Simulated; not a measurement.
# C3H5NO: trial inputs and their diagnosis

4 inputs were typed for C3H5NO. Each is run as it stands; the log then has to tell whether the result can be used.

Method: the settings change from run to run; program: unnamed code, Gaussian basis.

**1. The geometry**

An earlier PBE0-D4 in a triple-zeta def2 set relaxation fixed the geometry.

SMILES `OC1=NCC1`, 10 atoms, charge 0, spin multiplicity 1.

Atoms are counted from 1 here; the program's logs count them from 0.

Bond lengths: O1–C2 1.327 Å, O1–H6 0.967 Å, C2–N3 1.278 Å, C2–C5 1.487 Å, N3–C4 1.491 Å, C4–C5 1.548 Å, C4–H7 1.092 Å, C4–H8 1.092 Å, C5–H9 1.091 Å, C5–H10 1.091 Å. Angles: C2–O1–H6 107.5°, O1–C2–N3 129.2°, O1–C2–C5 129.4°, N3–C2–C5 101.4°, C2–N3–C4 89.1°, N3–C4–C5 89.7°, N3–C4–H7 112.8°, N3–C4–H8 112.8°, C5–C4–H7 115.4°, C5–C4–H8 115.4°, H7–C4–H8 109.7°, C2–C5–C4 79.8°, C2–C5–H9 115.8°, C2–C5–H10 115.8°, C4–C5–H9 116.5°, C4–C5–H10 116.5°, H9–C5–H10 109.8°.

**2. Try 1**

The input, in.yaml:

```yaml
crystal:
  periodic: [false, false, false]
  atoms:
    - {symbol: O, position_ang: [-1.072995, 1.811395, -0.123093]}
    - {symbol: C, position_ang: [-0.482226, 0.624003, -0.169686]}
    - {symbol: N, position_ang: [-0.691099, -0.350952, -0.968937]}
    - {symbol: C, position_ang: [0.367828, -1.126159, -0.261051]}
    - {symbol: C, position_ang: [0.597568, 0.072326, 0.691798]}
    - {symbol: H, position_ang: [-1.731919, 1.836662, -0.831015]}
    - {symbol: H, position_ang: [1.210582, -1.377548, -0.907748]}
    - {symbol: H, position_ang: [-0.016668, -2.032020, 0.211411]}
    - {symbol: H, position_ang: [0.337634, -0.081499, 1.739967]}
    - {symbol: H, position_ang: [1.564294, 0.572692, 0.621354]}
basis:
  gaussian: {orbitals: "6-31++G**", fitting: {mean_field: def2-universal-jkfit}}
hamiltonian: {xc: {name: LC-wPBE}}
accuracy: high
smearing: {width: 0.1}
```

Started as:

```console
$ dft run in.yaml --threads 4 --pin off --events-out ev --progress --plain --max-ram 10444MiB
```

What it wrote:

```text
Error: YAML parse error: error: line 18 column 1: unknown field `smearing`, expected one of crystal, accuracy, basis, kpoints, hamiltonian, magnetization, projection, total_charge, correlation, batch, efield, external_charges, scf, relax, neb, saddle, md, ramp, phonons, dielectric, real_time, elastic, magnetic_configurations, gw, evaluate, workflow, output, checkpoint, execution
  --> <input>:18:1
   |
16 | hamiltonian: {xc: {name: LC-wPBE}}
17 | accuracy: high
18 | smearing: {width: 0.1}
   | ^ unknown field `smearing`, expected one of crystal, accuracy, basis, kpoints, hamiltonian, magnetization, projection, total_charge, correlation, batch, efield, external_charges, scf, relax, neb, saddle, md, ramp, phonons, dielectric, real_time, elastic, magnetic_configurations, gw, evaluate, workflow, output, checkpoint, execution
```

Run time: 0.05 s. Hardware: 4 threads of Intel Xeon Platinum 8375C at 2.90GHz, shared host.

Diagnosis: The program refused the input. The input holds a key that doesn't belong there. To mend it, remove the key, or spell it as the input reference has it.

**3. Try 2**

The input, in.yaml:

```yaml
crystal:
  periodic: [false, false, false]
  atoms:
    - {symbol: O, position_ang: [-1.072995, 1.811395, -0.123093]}
    - {symbol: C, position_ang: [-0.482226, 0.624003, -0.169686]}
    - {symbol: N, position_ang: [-0.691099, -0.350952, -0.968937]}
    - {symbol: C, position_ang: [0.367828, -1.126159, -0.261051]}
    - {symbol: C, position_ang: [0.597568, 0.072326, 0.691798]}
    - {symbol: H, position_ang: [-1.731919, 1.836662, -0.831015]}
    - {symbol: H, position_ang: [1.210582, -1.377548, -0.907748]}
    - {symbol: H, position_ang: [-0.016668, -2.032020, 0.211411]}
    - {symbol: H, position_ang: [0.337634, -0.081499, 1.739967]}
    - {symbol: H, position_ang: [1.564294, 0.572692, 0.621354]}
basis:
  gaussian: {orbitals: pcseg-2}
total_charge: -2
hamiltonian: {xc: {name: RPBE}}
```

The command is unchanged.

What it wrote:

```text
Functional definition: RPBE
  name "RPBE"
  cite "Hammer, Hansen & Nørskov, Phys. Rev. B 59, 7413 (1999) doi:10.1103/PhysRevB.59.7413"
  cite "Perdew, Burke & Ernzerhof, Phys. Rev. Lett. 77, 3865 (1996) doi:10.1103/PhysRevLett.77.3865"
  parameter kappa = 0.804
  parameter beta = 0.06672455060314922
  exchange = rpbe_x(kappa = kappa, mu = beta*pi^2/3)
  correlation = pbe_c(beta = beta)
1046 factors; their error is unknown
mean field evaluation 1: about -6716.8089 eV, gradient 4.8e1 eV
mean field evaluation 2: about -6669.0923 eV, gradient 1.5e2 eV
mean field evaluation 4: about -6721.3661 eV, gradient 2.4e1 eV
mean field evaluation 8: about -6723.1051 eV, gradient 1.2e1 eV
mean field evaluation 16: about -6724.1833 eV, gradient 2.7e-3 eV
mean field evaluation 32: about -6723.6348 eV, gradient 6.9e-1 eV
mean field -6724.18325962 eV, -247.1091769759 hartree, gradient 1.4e-5 eV, S^2 0.000000; 3 other end points of the search recorded, 0 dependent functions left out
reference -6724.18329464 eV, -247.1091782630 hartree; 20, 20 occupied and 200, 200 virtual orbitals, 1046 factors
Total energy: -6724.18329464 eV, -247.1091782630 hartree
```

It took 5.5 s on 4 threads of Intel Xeon Platinum 8375C at 2.90GHz, shared host; peak memory 0.33 GiB.

**Diagnosis.** It ended without an error, which proves nothing about the input. The charge is far from anything that the molecule holds. It asks for charge -2; the species has 0. Its energy belongs to another ion. Cure: type the charge that the molecule really has.

**4. Try 3**

The input, in.yaml:

```yaml
crystal:
  periodic: [false, false, false]
  atoms:
    - {symbol: O, position_ang: [-1.072995, 1.811395, -0.123093]}
    - {symbol: C, position_ang: [-0.482226, 0.624003, -0.169686]}
    - {symbol: N, position_ang: [-0.691099, -0.350952, -0.968937]}
    - {symbol: C, position_ang: [0.367828, -1.126159, -0.261051]}
    - {symbol: C, position_ang: [0.597568, 0.072326, 0.691798]}
    - {symbol: H, position_ang: [-1.731919, 1.836662, -0.831015]}
    - {symbol: D, position_ang: [1.210582, -1.377548, -0.907748]}
    - {symbol: H, position_ang: [-0.016668, -2.032020, 0.211411]}
    - {symbol: H, position_ang: [0.337634, -0.081499, 1.739967]}
    - {symbol: H, position_ang: [1.564294, 0.572692, 0.621354]}
basis:
  gaussian: {orbitals: x2c-TZVPPall}
hamiltonian: {xc: {name: wB97}, pseudopotentials: {relativity: scalar}}
```

The command is unchanged.

What it wrote:

```text
Error: YAML parse error: error: line 10 column 16: `D` is not an element symbol (H … Og, case-exact)
  --> <input>:10:16
   |
 8 |     - {symbol: C, position_ang: [0.597568, 0.072326, 0.691798]}
 9 |     - {symbol: H, position_ang: [-1.731919, 1.836662, -0.831015]}
10 |     - {symbol: D, position_ang: [1.210582, -1.377548, -0.907748]}
   |                ^ `D` is not an element symbol (H … Og, case-exact)
11 |     - {symbol: H, position_ang: [-0.016668, -2.032020, 0.211411]}
12 |     - {symbol: H, position_ang: [0.337634, -0.081499, 1.739967]}
   |
```

Run time: 0.05 s. Hardware: 4 threads of Intel Xeon Platinum 8375C at 2.90GHz, shared host.

What is wrong: Refused before any calculation. An element symbol is wrong. Cure: correct the symbol.

**5. Try 4**

The input, in.yaml:

```yaml
crystal:
  periodic: [false, false, false]
  atoms:
    - {symbol: O, position_ang: [-1.072995, 1.811395, -0.123093]}
    - {symbol: C, position_ang: [-0.482226, 0.624003, -0.169686]}
    - {symbol: N, position_ang: [-0.691099, -0.350952, -0.968937]}
    - {symbol: C, position_ang: [0.367828, -1.126159, -0.261051]}
    - {symbol: C, position_ang: [0.597568, 0.072326, 0.691798]}
    - {symbol: H, position_ang: [-1.731919, 1.836662, -0.831015]}
    - {symbol: H, position_ang: [1.210582, -1.377548, -0.907748]}
    - {symbol: H, position_ang: [-0.016668, -2.032020, 0.211411]}
    - {symbol: H, position_ang: [0.337634, -0.081499, 1.739967]}
    - {symbol: H, position_ang: [1.564294, 0.572692, 0.621354]}
basis:
  gaussian: {orbitals: "6-31G*"}
hamiltonian: {xc: {name: r2SCAN}}
correlation: {method: rpa}
md: {timestep: 2 fs, n_steps: 20, ensemble: nvt_langevin, temperature: 300, initial_velocities: maxwell_boltzmann, friction: 0.01, seed: 536}
```

The command is unchanged.

What it wrote:

```text
Error: forces are implemented only for Hartree–Fock and Kohn–Sham states of molecules, for MP2, coupled cluster and FCI on these and for active spaces without a correction or with SC-NEVPT2: ask for no forces
```

Run time: 0.05 s. Hardware: 4 threads of Intel Xeon Platinum 8375C at 2.90GHz, shared host.

Diagnosis: Refused before any calculation. The last message tells what the program can't do with this input.

**6. Summary**

```
try              level      ended                                                    cause    time
  1  LC-wPBE/6-31++G**    refused          the input holds a key that doesn't belong there  0.05 s
  2       RPBE/pcseg-2  converged  the charge is far from anything that the molecule holds   5.5 s
  3  wB97/x2c-TZVPPall    refused                               an element symbol is wrong  0.05 s
  4         RPA/6-31G*    refused                                          see the message  0.05 s
```

In words: 3 refused, 1 converged. A refusal costs next to no computing time. The dangerous case is the input that converges on a wrong geometry, charge, spin, basis or grid: often only a look at the input shows it.
